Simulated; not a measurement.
**SiH₂O (triplet): wB97M-V, B2PLYP, RPA-PBE over vertical spin and charge gaps and displaced geometries, cc-pVDZ**

Aim: run SiH₂O (triplet) with these functionals over vertical spin and charge gaps and displaced geometries, and hold them against the top wave-function level at the same points.

Computed with an electronic-structure code, Gaussian basis. Level: cc-pVDZ, all electrons in the functionals, frozen cores in the correlation of double hybrids and RPA.

The runs, in order: wB97M-V, B2PLYP, RPA-PBE, at charge 0, triplet; charge 0, singlet; charge 0, quintet; charge 1, doublet; charge 1, quartet; displaced geometry v1; displaced geometry v2.

30 further runs of the same task are left out: 6 for a known fault of the program, 8 that didn't finish, 16 set aside as unsound or not needed.

### Step 1. The system

The geometry is a PBE0/def2-TZVP stationary point (not a proven minimum).

4 atoms, charge 0, spin multiplicity 3.

Atoms are counted from 1 here; the program's logs count them from 0.

Bond lengths: Si1–O2 1.676 Å, Si1–H3 1.466 Å, Si1–H4 1.466 Å. Angles: O2–Si1–H3 114.7°, O2–Si1–H4 114.7°, H3–Si1–H4 130.6°.

No dispersion term is added; wB97M-V holds VV10 nonlocal correlation.

The geometry shown and the zero of energy belong to the point charge 0, triplet. The yardstick, UCCSDT(Q), and other wave-function levels (R restricted, U unrestricted, valence and pair active spaces) come from earlier runs.

### Step 2. wB97M-V, charge 0, triplet

in.yaml

```yaml
crystal:
  periodic: [false, false, false]
  atoms:
    - {symbol: Si, position_ang: [0.000000, 0.000000, 0.554993]}
    - {symbol: O, position_ang: [0.000000, 0.000000, -1.121434]}
    - {symbol: H, position_ang: [0.000000, 1.331946, 1.168229]}
    - {symbol: H, position_ang: [0.000000, -1.331946, 1.168229]}
basis:
  gaussian: {orbitals: cc-pVDZ}
magnetization: {spin_polarized: true, initial_magnetization: 2}
hamiltonian: {xc: {name: wB97M-V}}
output: {forces: true, orbitals: {seedname: orbitals}}
```

The run is started by

```sh
$ dft run in.yaml --threads 1 --pin off --events-out ev --progress --plain --max-ram 2393MiB
```

Standard output (excerpt; [...] marks lines left out):

```text
Functional definition: wB97M-V
  name "wB97M-V"
  cite "Mardirossian & Head-Gordon, J. Chem. Phys. 144, 214110 (2016) doi:10.1063/1.4952647"
  cite "Becke, J. Chem. Phys. 107, 8554 (1997) doi:10.1063/1.475007"
  cite "Vydrov & Van Voorhis, J. Chem. Phys. 133, 244103 (2010) doi:10.1063/1.3521275"
  # Of w^i u^j: cxij and so on, Table III.
[...]
  gx(w, u) = 1 - cx + cx01*u + cx10*w
  gss(w, u) = css00 + css04*u^4 + css10*w + css20*w^2 + css43*w^4*u^3
  gos(w, u) = cos00 + cos10*w + (cos20 + cos21*u)*w^2 + (cos60 + cos61*u)*w^6
[...]
      + integral(e_c_pw_mod_opposite_spin*gos(b97_w_opposite, b97_u_opposite)) + vv10(b, c)
398 factors; integrals over basis functions are off by at most 1.0e-3 eV
128 factors; integrals over basis functions are off by at most 9.3e-6 eV
[...]
mean field -9951.95002986 eV, -365.7274179234 hartree, gradient 1.3e-5 eV, S^2 2.004197; 1 other end points of the search recorded, 0 dependent functions left out
[...]
reference -9951.95006008 eV, -365.7274190338 hartree; 13, 11 occupied and 29, 31 virtual orbitals, 398 factors
Total energy: -9951.95006008 eV, -365.7274190338 hartree
Atom 0 at     0.000000     0.000000     0.554993 Å, force    -0.000000    -0.000000     1.155995 eV/Å
Atom 1 at     0.000000     0.000000    -1.121434 Å, force    -0.000000    -0.000000    -1.201247 eV/Å
Atom 2 at     0.000000     1.331946     1.168229 Å, force     0.000000     0.035480     0.022626 eV/Å
Atom 3 at     0.000000    -1.331946     1.168229 Å, force    -0.000000    -0.035480     0.022626 eV/Å
Dipole moment:     0.000000     0.000000     0.306642 e Å
```

It took 8 s on 1 thread of Arm Neoverse V1, shared host.

From the report: ⟨S²⟩ of the determinant 2.004 (pure triplet: 2.00).

### Step 3. wB97M-V, charge 0, singlet

Edit in.yaml of step 2 so:

```diff
@@ -9,4 +9,4 @@
   gaussian: {orbitals: cc-pVDZ}
-magnetization: {spin_polarized: true, initial_magnetization: 2}
+magnetization: {spin_polarized: true, initial_magnetization: 0}
 hamiltonian: {xc: {name: wB97M-V}}
-output: {forces: true, orbitals: {seedname: orbitals}}
+output: {orbitals: {seedname: orbitals}}
```

The command is unchanged.

Standard output (excerpt; [...] marks lines left out):

```text
Functional definition: wB97M-V
  name "wB97M-V"
  cite "Mardirossian & Head-Gordon, J. Chem. Phys. 144, 214110 (2016) doi:10.1063/1.4952647"
  cite "Becke, J. Chem. Phys. 107, 8554 (1997) doi:10.1063/1.475007"
  cite "Vydrov & Van Voorhis, J. Chem. Phys. 133, 244103 (2010) doi:10.1063/1.3521275"
  # Of w^i u^j: cxij and so on, Table III.
[...]
  gx(w, u) = 1 - cx + cx01*u + cx10*w
  gss(w, u) = css00 + css04*u^4 + css10*w + css20*w^2 + css43*w^4*u^3
  gos(w, u) = cos00 + cos10*w + (cos20 + cos21*u)*w^2 + (cos60 + cos61*u)*w^6
[...]
      + integral(e_c_pw_mod_opposite_spin*gos(b97_w_opposite, b97_u_opposite)) + vv10(b, c)
398 factors; integrals over basis functions are off by at most 1.0e-3 eV
128 factors; integrals over basis functions are off by at most 9.3e-6 eV
[...]
mean field -9954.53556419 eV, -365.8224345576 hartree, gradient 6.3e-6 eV, S^2 0.000000; 1 other end points of the search recorded, 0 dependent functions left out
reference -9954.53559559 eV, -365.8224357115 hartree; 12, 12 occupied and 30, 30 virtual orbitals, 398 factors
Total energy: -9954.53559559 eV, -365.8224357115 hartree
```

Wall time 4.8 s (1 thread of Arm Neoverse V1, shared host).

From the report: ⟨S²⟩ of the determinant 0.000 (pure singlet: 0.00).

From charge 0, triplet: -59.6 kcal/mol.

### Step 4. wB97M-V, charge 0, quintet

Edit in.yaml of step 3 so:

```diff
@@ -9,4 +9,4 @@
   gaussian: {orbitals: cc-pVDZ}
-magnetization: {spin_polarized: true, initial_magnetization: 0}
+magnetization: {spin_polarized: true, initial_magnetization: 4}
 hamiltonian: {xc: {name: wB97M-V}}
-output: {orbitals: {seedname: orbitals}}
+output: {forces: true, orbitals: {seedname: orbitals}}
```

Same command.

Standard output (excerpt; [...] marks lines left out):

```text
Functional definition: wB97M-V
  name "wB97M-V"
  cite "Mardirossian & Head-Gordon, J. Chem. Phys. 144, 214110 (2016) doi:10.1063/1.4952647"
  cite "Becke, J. Chem. Phys. 107, 8554 (1997) doi:10.1063/1.475007"
  cite "Vydrov & Van Voorhis, J. Chem. Phys. 133, 244103 (2010) doi:10.1063/1.3521275"
  # Of w^i u^j: cxij and so on, Table III.
[...]
  gx(w, u) = 1 - cx + cx01*u + cx10*w
  gss(w, u) = css00 + css04*u^4 + css10*w + css20*w^2 + css43*w^4*u^3
  gos(w, u) = cos00 + cos10*w + (cos20 + cos21*u)*w^2 + (cos60 + cos61*u)*w^6
[...]
      + integral(e_c_pw_mod_opposite_spin*gos(b97_w_opposite, b97_u_opposite)) + vv10(b, c)
398 factors; integrals over basis functions are off by at most 1.0e-3 eV
128 factors; integrals over basis functions are off by at most 9.3e-6 eV
[...]
mean field -9944.72257052 eV, -365.4618136914 hartree, gradient 8.1e-6 eV, S^2 6.015537; 4 other end points of the search recorded, 0 dependent functions left out
[...]
reference -9944.72260106 eV, -365.4618148138 hartree; 14, 10 occupied and 28, 32 virtual orbitals, 398 factors
Total energy: -9944.72260106 eV, -365.4618148138 hartree
Atom 0 at     0.000000     0.000000     0.554993 Å, force    -0.000000    -0.000000     3.424158 eV/Å
Atom 1 at     0.000000     0.000000    -1.121434 Å, force    -0.000000    -0.000000    -7.365937 eV/Å
Atom 2 at     0.000000     1.331946     1.168229 Å, force     0.000000     2.132141     1.970890 eV/Å
Atom 3 at     0.000000    -1.331946     1.168229 Å, force    -0.000000    -2.132141     1.970890 eV/Å
Dipole moment:     0.000000     0.000000    -0.108575 e Å
```

It took 9 s on 1 thread of Arm Neoverse V1, shared host.

From the report: ⟨S²⟩ of the determinant 6.016 (pure quintet: 6.00).

From charge 0, triplet: +166.7 kcal/mol.

### Step 5. wB97M-V, charge 1, doublet

Edit in.yaml of step 4 so:

```diff
@@ -9,3 +9,4 @@
   gaussian: {orbitals: cc-pVDZ}
-magnetization: {spin_polarized: true, initial_magnetization: 4}
+total_charge: 1
+magnetization: {spin_polarized: true, initial_magnetization: 1}
 hamiltonian: {xc: {name: wB97M-V}}
```

Same command.

Standard output (excerpt; [...] marks lines left out):

```text
Functional definition: wB97M-V
  name "wB97M-V"
  cite "Mardirossian & Head-Gordon, J. Chem. Phys. 144, 214110 (2016) doi:10.1063/1.4952647"
  cite "Becke, J. Chem. Phys. 107, 8554 (1997) doi:10.1063/1.475007"
  cite "Vydrov & Van Voorhis, J. Chem. Phys. 133, 244103 (2010) doi:10.1063/1.3521275"
  # Of w^i u^j: cxij and so on, Table III.
[...]
  gx(w, u) = 1 - cx + cx01*u + cx10*w
  gss(w, u) = css00 + css04*u^4 + css10*w + css20*w^2 + css43*w^4*u^3
  gos(w, u) = cos00 + cos10*w + (cos20 + cos21*u)*w^2 + (cos60 + cos61*u)*w^6
[...]
      + integral(e_c_pw_mod_opposite_spin*gos(b97_w_opposite, b97_u_opposite)) + vv10(b, c)
397 factors; integrals over basis functions are off by at most 1.0e-3 eV
128 factors; integrals over basis functions are off by at most 9.3e-6 eV
[...]
mean field -9944.89904485 eV, -365.4682990037 hartree, gradient 1.3e-5 eV, S^2 0.756634; 1 other end points of the search recorded, 0 dependent functions left out
[...]
reference -9944.89907554 eV, -365.4683001314 hartree; 12, 11 occupied and 30, 31 virtual orbitals, 397 factors
Total energy: -9944.89907554 eV, -365.4683001314 hartree
Atom 0 at     0.000000     0.000000     0.554993 Å, force    -0.000000    -0.000000    -1.095419 eV/Å
Atom 1 at     0.000000     0.000000    -1.121434 Å, force     0.000000    -0.000000     1.009711 eV/Å
Atom 2 at     0.000000     1.331946     1.168229 Å, force     0.000000     0.155232     0.042854 eV/Å
Atom 3 at     0.000000    -1.331946     1.168229 Å, force    -0.000000    -0.155232     0.042854 eV/Å
Dipole moment:     0.000000     0.000000     0.776726 e Å
```

Wall time 6 s (1 thread of Arm Neoverse V1, shared host).

From the report: ⟨S²⟩ of the determinant 0.757 (pure doublet: 0.75).

From charge 0, triplet: +162.6 kcal/mol.

### Step 6. wB97M-V, charge 1, quartet

Edit in.yaml of step 5 so:

```diff
@@ -10,3 +10,3 @@
 total_charge: 1
-magnetization: {spin_polarized: true, initial_magnetization: 1}
+magnetization: {spin_polarized: true, initial_magnetization: 3}
 hamiltonian: {xc: {name: wB97M-V}}
```

The command is unchanged.

Standard output (excerpt; [...] marks lines left out):

```text
Functional definition: wB97M-V
  name "wB97M-V"
  cite "Mardirossian & Head-Gordon, J. Chem. Phys. 144, 214110 (2016) doi:10.1063/1.4952647"
  cite "Becke, J. Chem. Phys. 107, 8554 (1997) doi:10.1063/1.475007"
  cite "Vydrov & Van Voorhis, J. Chem. Phys. 133, 244103 (2010) doi:10.1063/1.3521275"
  # Of w^i u^j: cxij and so on, Table III.
[...]
  gx(w, u) = 1 - cx + cx01*u + cx10*w
  gss(w, u) = css00 + css04*u^4 + css10*w + css20*w^2 + css43*w^4*u^3
  gos(w, u) = cos00 + cos10*w + (cos20 + cos21*u)*w^2 + (cos60 + cos61*u)*w^6
[...]
      + integral(e_c_pw_mod_opposite_spin*gos(b97_w_opposite, b97_u_opposite)) + vv10(b, c)
397 factors; integrals over basis functions are off by at most 1.0e-3 eV
128 factors; integrals over basis functions are off by at most 9.3e-6 eV
[...]
mean field -9939.73256858 eV, -365.2784345027 hartree, gradient 3.0e-5 eV, S^2 3.759205; 4 other end points of the search recorded, 0 dependent functions left out
[...]
reference -9939.73259889 eV, -365.2784356165 hartree; 13, 10 occupied and 29, 32 virtual orbitals, 397 factors
Total energy: -9939.73259889 eV, -365.2784356165 hartree
Atom 0 at     0.000000     0.000000     0.554993 Å, force     0.000000    -0.000000     4.350300 eV/Å
Atom 1 at     0.000000     0.000000    -1.121434 Å, force    -0.000000    -0.000000    -4.278488 eV/Å
Atom 2 at     0.000000     1.331946     1.168229 Å, force     0.000000     0.660100    -0.035906 eV/Å
Atom 3 at     0.000000    -1.331946     1.168229 Å, force     0.000000    -0.660100    -0.035906 eV/Å
Dipole moment:     0.000000     0.000000     0.248845 e Å
```

Wall time 14 s (1 thread of Arm Neoverse V1, shared host).

From the report: ⟨S²⟩ of the determinant 3.759 (pure quartet: 3.75).

From charge 0, triplet: +281.7 kcal/mol.

### Step 7. wB97M-V, displaced geometry v1

in.yaml

```yaml
crystal:
  periodic: [false, false, false]
  atoms:
    - {symbol: Si, position_ang: [0.000475, 0.005088, 0.560563]}
    - {symbol: O, position_ang: [-0.000358, -0.011055, -1.127017]}
    - {symbol: H, position_ang: [0.047606, 1.380202, 1.120033]}
    - {symbol: H, position_ang: [-0.055171, -1.346505, 1.149835]}
basis:
  gaussian: {orbitals: cc-pVDZ}
magnetization: {spin_polarized: true, initial_magnetization: 2}
hamiltonian: {xc: {name: wB97M-V}}
output: {forces: true, orbitals: {seedname: orbitals}}
```

The command is unchanged.

Standard output (excerpt; [...] marks lines left out):

```text
Functional definition: wB97M-V
  name "wB97M-V"
  cite "Mardirossian & Head-Gordon, J. Chem. Phys. 144, 214110 (2016) doi:10.1063/1.4952647"
  cite "Becke, J. Chem. Phys. 107, 8554 (1997) doi:10.1063/1.475007"
  cite "Vydrov & Van Voorhis, J. Chem. Phys. 133, 244103 (2010) doi:10.1063/1.3521275"
  # Of w^i u^j: cxij and so on, Table III.
[...]
  gx(w, u) = 1 - cx + cx01*u + cx10*w
  gss(w, u) = css00 + css04*u^4 + css10*w + css20*w^2 + css43*w^4*u^3
  gos(w, u) = cos00 + cos10*w + (cos20 + cos21*u)*w^2 + (cos60 + cos61*u)*w^6
[...]
      + integral(e_c_pw_mod_opposite_spin*gos(b97_w_opposite, b97_u_opposite)) + vv10(b, c)
398 factors; integrals over basis functions are off by at most 1.0e-3 eV
128 factors; integrals over basis functions are off by at most 9.8e-6 eV
[...]
mean field -9951.95231242 eV, -365.7275018058 hartree, gradient 6.9e-7 eV, S^2 2.004267; 2 other end points of the search recorded, 0 dependent functions left out
[...]
reference -9951.95234264 eV, -365.7275029164 hartree; 13, 11 occupied and 29, 31 virtual orbitals, 398 factors
Total energy: -9951.95234264 eV, -365.7275029164 hartree
Atom 0 at     0.000475     0.005088     0.560563 Å, force     0.051505     0.176216     0.833282 eV/Å
Atom 1 at    -0.000358    -0.011055    -1.127017 Å, force    -0.011794    -0.010677    -0.877644 eV/Å
Atom 2 at     0.047606     1.380202     1.120033 Å, force    -0.029401    -0.345648    -0.008595 eV/Å
Atom 3 at    -0.055171    -1.346505     1.149835 Å, force    -0.010310     0.180109     0.052957 eV/Å
Dipole moment:    -0.003034     0.001665     0.327584 e Å
```

Run time: 13 s. Hardware: 1 thread of Arm Neoverse V1, shared host.

From the report: ⟨S²⟩ of the determinant 2.004 (pure triplet: 2.00).

From charge 0, triplet: -0.1 kcal/mol.

### Step 8. wB97M-V, displaced geometry v2

in.yaml

```yaml
crystal:
  periodic: [false, false, false]
  atoms:
    - {symbol: Si, position_ang: [0.059262, -0.000646, 0.550422]}
    - {symbol: O, position_ang: [-0.105612, 0.007728, -1.114411]}
    - {symbol: H, position_ang: [-0.028992, 1.307250, 1.167072]}
    - {symbol: H, position_ang: [0.054117, -1.411912, 1.185286]}
basis:
  gaussian: {orbitals: cc-pVDZ}
magnetization: {spin_polarized: true, initial_magnetization: 2}
hamiltonian: {xc: {name: wB97M-V}}
output: {forces: true, orbitals: {seedname: orbitals}}
```

The command is unchanged.

Standard output (excerpt; [...] marks lines left out):

```text
Functional definition: wB97M-V
  name "wB97M-V"
  cite "Mardirossian & Head-Gordon, J. Chem. Phys. 144, 214110 (2016) doi:10.1063/1.4952647"
  cite "Becke, J. Chem. Phys. 107, 8554 (1997) doi:10.1063/1.475007"
  cite "Vydrov & Van Voorhis, J. Chem. Phys. 133, 244103 (2010) doi:10.1063/1.3521275"
  # Of w^i u^j: cxij and so on, Table III.
[...]
  gx(w, u) = 1 - cx + cx01*u + cx10*w
  gss(w, u) = css00 + css04*u^4 + css10*w + css20*w^2 + css43*w^4*u^3
  gos(w, u) = cos00 + cos10*w + (cos20 + cos21*u)*w^2 + (cos60 + cos61*u)*w^6
[...]
      + integral(e_c_pw_mod_opposite_spin*gos(b97_w_opposite, b97_u_opposite)) + vv10(b, c)
398 factors; integrals over basis functions are off by at most 1.1e-3 eV
128 factors; integrals over basis functions are off by at most 1.0e-5 eV
[...]
mean field -9951.92850023 eV, -365.7266267239 hartree, gradient 1.4e-6 eV, S^2 2.004198; 2 other end points of the search recorded, 0 dependent functions left out
[...]
reference -9951.92853058 eV, -365.7266278395 hartree; 13, 11 occupied and 29, 31 virtual orbitals, 398 factors
Total energy: -9951.92853058 eV, -365.7266278395 hartree
Atom 0 at     0.059262    -0.000646     0.550422 Å, force     1.149384    -1.500508     1.502957 eV/Å
Atom 1 at    -0.105612     0.007728    -1.114411 Å, force    -0.394913    -0.024792    -1.236983 eV/Å
Atom 2 at    -0.028992     1.307250     1.167072 Å, force    -0.403016     0.368820     0.234600 eV/Å
Atom 3 at     0.054117    -1.411912     1.185286 Å, force    -0.351456     1.156480    -0.500573 eV/Å
Dipole moment:    -0.037701     0.005543     0.306408 e Å
```

It took 14 s on 1 thread of Arm Neoverse V1, shared host.

From the report: ⟨S²⟩ of the determinant 2.004 (pure triplet: 2.00).

From charge 0, triplet: +0.5 kcal/mol.

### Step 9. B2PLYP, charge 0, triplet

in.yaml

```yaml
crystal:
  periodic: [false, false, false]
  atoms:
    - {symbol: Si, position_ang: [0.000000, 0.000000, 0.554993]}
    - {symbol: O, position_ang: [0.000000, 0.000000, -1.121434]}
    - {symbol: H, position_ang: [0.000000, 1.331946, 1.168229]}
    - {symbol: H, position_ang: [0.000000, -1.331946, 1.168229]}
basis:
  gaussian: {orbitals: cc-pVDZ}
magnetization: {spin_polarized: true, initial_magnetization: 2}
hamiltonian: {xc: {name: B2PLYP}}
correlation: {electrons: outside_noble_gas}
```

The command is unchanged.

Standard output (excerpt; [...] marks lines left out):

```text
Functional definition: B2PLYP
  name "B2PLYP"
  cite "Grimme, J. Chem. Phys. 124, 034108 (2006) doi:10.1063/1.2148954"
  cite "Becke, Phys. Rev. A 38, 3098 (1988) doi:10.1103/PhysRevA.38.3098"
  cite "Lee, Yang & Parr, Phys. Rev. B 37, 785 (1988) doi:10.1103/PhysRevB.37.785"
[...]
398 factors; integrals over basis functions are off by at most 1.0e-3 eV
[...]
mean field -9946.01899000 eV, -365.5094562289 hartree, gradient 6.0e-6 eV, S^2 2.010384; 2 other end points of the search recorded, 0 dependent functions left out
6 core orbitals not correlated: weight in the atoms' cores, before any rotation towards them, 1.000 or more for the frozen orbitals, at most 0.000 for the correlated occupied ones
reference -9946.01911084 eV, -365.5094606696 hartree; 7, 5 occupied and 29, 31 virtual orbitals, 398 factors
second order -7.63878795 eV of doubles, -0.00000000 eV of singles
Total energy: -9948.08158359 eV, -365.5852551451 hartree
```

Run time: 2.1 s. Hardware: 1 thread of Arm Neoverse V1, shared host.

From the report: ⟨S²⟩ of the determinant 2.010 (pure triplet: 2.00).

### Step 10. B2PLYP, charge 0, singlet

Edit in.yaml of step 9 so:

```diff
@@ -9,3 +9,3 @@
   gaussian: {orbitals: cc-pVDZ}
-magnetization: {spin_polarized: true, initial_magnetization: 2}
+magnetization: {spin_polarized: true, initial_magnetization: 0}
 hamiltonian: {xc: {name: B2PLYP}}
```

Same command.

Standard output (excerpt; [...] marks lines left out):

```text
Functional definition: B2PLYP
  name "B2PLYP"
  cite "Grimme, J. Chem. Phys. 124, 034108 (2006) doi:10.1063/1.2148954"
  cite "Becke, Phys. Rev. A 38, 3098 (1988) doi:10.1103/PhysRevA.38.3098"
  cite "Lee, Yang & Parr, Phys. Rev. B 37, 785 (1988) doi:10.1103/PhysRevB.37.785"
[...]
398 factors; integrals over basis functions are off by at most 1.0e-3 eV
[...]
mean field -9947.90408437 eV, -365.5787321689 hartree, gradient 1.2e-6 eV, S^2 0.000000; 3 other end points of the search recorded, 0 dependent functions left out
6 core orbitals not correlated: weight in the atoms' cores, before any rotation towards them, 1.000 or more for the frozen orbitals, at most 0.000 for the correlated occupied ones
reference -9947.90420209 eV, -365.5787364952 hartree; 6, 6 occupied and 30, 30 virtual orbitals, 398 factors
second order -10.78458355 eV of doubles, -0.00000000 eV of singles
Total energy: -9950.81603965 eV, -365.6857445517 hartree
```

Run time: 3.5 s. Hardware: 1 thread of Arm Neoverse V1, shared host.

From the report: ⟨S²⟩ of the determinant 0.000 (pure singlet: 0.00).

From charge 0, triplet: -63.1 kcal/mol.

### Step 11. B2PLYP, charge 0, quintet

Edit in.yaml of step 10 so:

```diff
@@ -9,3 +9,3 @@
   gaussian: {orbitals: cc-pVDZ}
-magnetization: {spin_polarized: true, initial_magnetization: 0}
+magnetization: {spin_polarized: true, initial_magnetization: 4}
 hamiltonian: {xc: {name: B2PLYP}}
```

The command is unchanged.

Standard output (excerpt; [...] marks lines left out):

```text
Functional definition: B2PLYP
  name "B2PLYP"
  cite "Grimme, J. Chem. Phys. 124, 034108 (2006) doi:10.1063/1.2148954"
  cite "Becke, Phys. Rev. A 38, 3098 (1988) doi:10.1103/PhysRevA.38.3098"
  cite "Lee, Yang & Parr, Phys. Rev. B 37, 785 (1988) doi:10.1103/PhysRevB.37.785"
[...]
398 factors; integrals over basis functions are off by at most 1.0e-3 eV
[...]
mean field -9939.16677013 eV, -365.2576417932 hartree, gradient 7.4e-6 eV, S^2 6.025839; 6 other end points of the search recorded, 0 dependent functions left out
6 core orbitals not correlated: weight in the atoms' cores, before any rotation towards them, 1.000 or more for the frozen orbitals, at most 0.000 for the correlated occupied ones
reference -9939.16689959 eV, -365.2576465507 hartree; 8, 4 occupied and 28, 32 virtual orbitals, 398 factors
second order -6.95930246 eV of doubles, -0.00000000 eV of singles
Total energy: -9941.04591126 eV, -365.3266989558 hartree
```

Wall time 2.4 s (1 thread of Arm Neoverse V1, shared host).

From the report: ⟨S²⟩ of the determinant 6.026 (pure quintet: 6.00).

From charge 0, triplet: +162.2 kcal/mol.

### Step 12. B2PLYP, charge 1, doublet

Edit in.yaml of step 11 so:

```diff
@@ -9,3 +9,4 @@
   gaussian: {orbitals: cc-pVDZ}
-magnetization: {spin_polarized: true, initial_magnetization: 4}
+total_charge: 1
+magnetization: {spin_polarized: true, initial_magnetization: 1}
 hamiltonian: {xc: {name: B2PLYP}}
```

The command is unchanged.

Standard output (excerpt; [...] marks lines left out):

```text
Functional definition: B2PLYP
  name "B2PLYP"
  cite "Grimme, J. Chem. Phys. 124, 034108 (2006) doi:10.1063/1.2148954"
  cite "Becke, Phys. Rev. A 38, 3098 (1988) doi:10.1103/PhysRevA.38.3098"
  cite "Lee, Yang & Parr, Phys. Rev. B 37, 785 (1988) doi:10.1103/PhysRevB.37.785"
[...]
397 factors; integrals over basis functions are off by at most 1.0e-3 eV
[...]
mean field -9938.99159367 eV, -365.2512041768 hartree, gradient 4.7e-6 eV, S^2 0.758354; 3 other end points of the search recorded, 0 dependent functions left out
6 core orbitals not correlated: weight in the atoms' cores, before any rotation towards them, 1.000 or more for the frozen orbitals, at most 0.000 for the correlated occupied ones
reference -9938.99170333 eV, -365.2512082068 hartree; 6, 5 occupied and 30, 31 virtual orbitals, 397 factors
second order -7.59988381 eV of doubles, -0.00000000 eV of singles
Total energy: -9941.04367196 eV, -365.3266166630 hartree
```

Run time: 2.3 s. Hardware: 1 thread of Arm Neoverse V1, shared host.

From the report: ⟨S²⟩ of the determinant 0.758 (pure doublet: 0.75).

From charge 0, triplet: +162.3 kcal/mol.

(Part 1 of 2 ends here.)
